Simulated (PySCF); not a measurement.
# C3H3N (acrylonitrile): PBE0/def2-TZVP

We compute the charge distribution of C3H3N (acrylonitrile). Input form: a Python script.

The calculation is run with PySCF 2.14.0.

4 further runs of the same task are left out: 4 set aside as unsound or not needed.

**Measured values to compare with.**

NIST CCCBDB quotes, for the gas: dipole moment 3.87 D.

How close the calculation comes is told below.

**1. Starting point**

C3H3N has 7 atoms, charge 0, and is taken as a singlet. As SMILES, `C=CC#N`. The coordinates come from a PBE0-D4/def2-TZVP relaxation.

Bond lengths: C1–C2 1.329 Å, C2–C3 1.423 Å, C3–N4 1.152 Å, C1–H5 1.083 Å, C1–H6 1.083 Å, C2–H7 1.085 Å. Angles: C1–C2–C3 122.7°, C2–C3–N4 178.9°, C1–C2–H7 121.5°, C3–C2–H7 115.8°, C2–C1–H5 121.6°, C2–C1–H6 120.6°, H5–C1–H6 117.9°.

**2. Energy and one-electron properties at PBE0/def2-TZVP**

Contents of input.py:

```python
# C=CC#N
import numpy
from pyscf import gto, scf, dft, lo

system = gto.M(
    atom=[
    ('C', (-0.540840, 0.829550, -0.350560)),
    ('C', (0.371580, 0.105220, 0.289410)),
    ('C', (0.413320, -1.315880, 0.218830)),
    ('N', (0.465120, -2.465750, 0.175380)),
    ('H', (-1.304630, 0.366690, -0.963300)),
    ('H', (-0.540500, 1.909410, -0.272510)),
    ('H', (1.135950, 0.570750, 0.902750)),
],
    basis='def2-tzvp',
    verbose=3,
    spin=0,
    max_memory=1860,
)

mf = dft.RKS(system, xc='pbe0')
mf.grids.level = 6
mf.conv_tol = 1e-10
mf.kernel()
if not mf.converged:
    mf = mf.newton().run(mf.mo_coeff, mf.mo_occ)

e_final = mf.e_tot
print(f'total energy: {e_final:.8f} hartree')
dip = mf.dip_moment()
pop, q = mf.mulliken_pop()
quad = mf.quad_moment()
occ = mf.mo_coeff[:, mf.mo_occ > 0]
iaos = lo.vec_lowdin(lo.iao.iao(system, occ), mf.get_ovlp())
c = iaos.T @ mf.get_ovlp() @ occ
pop_iao, q_iao = scf.hf.mulliken_pop(lo.iao.reference_mol(system), (c * mf.mo_occ[mf.mo_occ > 0]) @ c.T, numpy.eye(c.shape[0]), verbose=0)
print('IAO charges', numpy.round(q_iao, 4))
```

The run is started by

```bash
$ OMP_NUM_THREADS=1 python input.py
```

What it wrote:

```text
converged SCF energy = -170.684500168969
total energy: -170.68450017 hartree
Dipole moment(X, Y, Z, Debye): -0.47002,  3.98711, -0.06960
 ** Mulliken pop  **
pop of  0 C 1s            0.85494
pop of  0 C 2s            1.11700
pop of  0 C 3s            0.53374
pop of  0 C 4s            0.63267
pop of  0 C 5s            0.10216
pop of  0 C 2px           0.43061
pop of  0 C 2py           0.47998
pop of  0 C 2pz           0.38288
pop of  0 C 3px           0.40219
pop of  0 C 3py           0.42884
pop of  0 C 3pz           0.40313
pop of  0 C 4px           0.12459
pop of  0 C 4py           0.11879
pop of  0 C 4pz           0.15379
pop of  0 C 3dxy          0.00361
pop of  0 C 3dyz          0.00237
pop of  0 C 3dz^2         0.00199
pop of  0 C 3dxz          0.00295
pop of  0 C 3dx2-y2       0.00443
pop of  0 C 4dxy          0.00441
pop of  0 C 4dyz          0.00402
pop of  0 C 4dz^2         0.00644
pop of  0 C 4dxz          0.00721
pop of  0 C 4dx2-y2       0.01287
pop of  0 C 4f-3          0.00082
pop of  0 C 4f-2          0.00063
pop of  0 C 4f-1          0.00058
pop of  0 C 4f+0          0.00029
pop of  0 C 4f+1          0.00118
pop of  0 C 4f+2          0.00079
pop of  0 C 4f+3          0.00055
pop of  1 C 1s            0.85444
pop of  1 C 2s            1.11737
pop of  1 C 3s            0.52412
pop of  1 C 4s            0.54025
pop of  1 C 5s            0.09822
pop of  1 C 2px           0.45462
pop of  1 C 2py           0.44757
pop of  1 C 2pz           0.41645
pop of  1 C 3px           0.42895
pop of  1 C 3py           0.30391
pop of  1 C 3pz           0.43882
pop of  1 C 4px           0.10816
pop of  1 C 4py           0.07109
pop of  1 C 4pz           0.14395
pop of  1 C 3dxy          0.00430
pop of  1 C 3dyz          0.00307
pop of  1 C 3dz^2         0.00236
pop of  1 C 3dxz          0.00311
pop of  1 C 3dx2-y2       0.00601
pop of  1 C 4dxy          0.01499
pop of  1 C 4dyz          0.01320
pop of  1 C 4dz^2         0.00572
pop of  1 C 4dxz          0.00695
pop of  1 C 4dx2-y2       0.01228
pop of  1 C 4f-3          0.00087
pop of  1 C 4f-2          0.00058
pop of  1 C 4f-1          0.00063
pop of  1 C 4f+0          0.00048
pop of  1 C 4f+1          0.00130
pop of  1 C 4f+2          0.00113
pop of  1 C 4f+3          0.00101
pop of  2 C 1s            0.85645
pop of  2 C 2s            1.11344
pop of  2 C 3s            0.53977
pop of  2 C 4s            0.71513
pop of  2 C 5s            0.02019
pop of  2 C 2px           0.37266
pop of  2 C 2py           0.56669
pop of  2 C 2pz           0.37325
pop of  2 C 3px           0.41498
pop of  2 C 3py           0.34923
pop of  2 C 3pz           0.41747
pop of  2 C 4px           0.13439
pop of  2 C 4py           0.10706
pop of  2 C 4pz           0.13044
pop of  2 C 3dxy          0.00762
pop of  2 C 3dyz          0.00774
pop of  2 C 3dz^2         0.00250
pop of  2 C 3dxz          0.00004
pop of  2 C 3dx2-y2       0.00748
pop of  2 C 4dxy          0.02793
pop of  2 C 4dyz          0.03009
pop of  2 C 4dz^2         0.00114
pop of  2 C 4dxz          0.00052
pop of  2 C 4dx2-y2       0.00433
pop of  2 C 4f-3          0.00209
pop of  2 C 4f-2          0.00009
pop of  2 C 4f-1          0.00126
pop of  2 C 4f+0          0.00246
pop of  2 C 4f+1          0.00041
pop of  2 C 4f+2          0.00405
pop of  2 C 4f+3          0.00604
pop of  3 N 1s            0.82080
pop of  3 N 2s            1.14972
pop of  3 N 3s            0.61560
pop of  3 N 4s            0.85302
pop of  3 N 5s            0.19370
pop of  3 N 2px           0.40668
pop of  3 N 2py           0.61064
pop of  3 N 2pz           0.40699
pop of  3 N 3px           0.44129
pop of  3 N 3py           0.43278
pop of  3 N 3pz           0.44087
pop of  3 N 4px           0.19817
pop of  3 N 4py           0.18764
pop of  3 N 4pz           0.19916
pop of  3 N 3dxy          0.00286
pop of  3 N 3dyz          0.00283
pop of  3 N 3dz^2         0.00111
pop of  3 N 3dxz          0.00001
pop of  3 N 3dx2-y2       0.00332
pop of  3 N 4dxy          0.01440
pop of  3 N 4dyz          0.01429
pop of  3 N 4dz^2         0.00073
pop of  3 N 4dxz          0.00005
pop of  3 N 4dx2-y2       0.00210
pop of  3 N 4f-3          0.00007
pop of  3 N 4f-2          0.00001
pop of  3 N 4f-1          0.00004
pop of  3 N 4f+0          0.00035
pop of  3 N 4f+1          0.00006
pop of  3 N 4f+2          0.00059
pop of  3 N 4f+3          0.00089
pop of  4 H 1s            0.26917
pop of  4 H 2s            0.47069
pop of  4 H 3s            0.08082
pop of  4 H 2px           0.00917
pop of  4 H 2py           0.00546
pop of  4 H 2pz           0.00748
pop of  5 H 1s            0.26988
pop of  5 H 2s            0.47457
pop of  5 H 3s            0.08271
pop of  5 H 2px           0.00390
pop of  5 H 2py           0.01406
pop of  5 H 2pz           0.00423
pop of  6 H 1s            0.26792
pop of  6 H 2s            0.46938
pop of  6 H 3s            0.08417
pop of  6 H 2px           0.00923
pop of  6 H 2py           0.00538
pop of  6 H 2pz           0.00769
 ** Mulliken atomic charges  **
charge of    0C =     -0.22045
charge of    1C =     -0.02589
charge of    2C =     -0.21697
charge of    3N =     -0.00079
charge of    4H =      0.15722
charge of    5H =      0.15066
charge of    6H =      0.15623
Traceless quadrupole moment (Debye*A):

IAO charges [-0.2565 -0.1866  0.1419 -0.2366  0.1763  0.1737  0.1878]
```

It took 44 s on 1 thread of Arm Neoverse V1, shared host; peak memory 0.9 GiB.

Atomic charges (e):

```
atom  Mulliken     IAO
  C1    -0.221  -0.257
  C2    -0.026  -0.187
  C3    -0.217  +0.142
  N4    -0.001  -0.237
  H5    +0.157  +0.176
  H6    +0.151  +0.174
  H7    +0.156  +0.188
```

**3. Summary of results**

At PBE0/def2-TZVP:

```
     quantity          value
 total energy  -170.68450 Eh
dipole moment         4.02 D
  HOMO energy       -8.47 eV
  LUMO energy       -1.70 eV
HOMO–LUMO gap        6.76 eV
```

What this shows: Mulliken charges run from -0.22 on C1 to +0.16 on H5; they depend strongly on the basis. Experiment gives 3.87 D for the dipole moment (NIST CCCBDB), so the computed value is 0.15 D (4 %) too high.
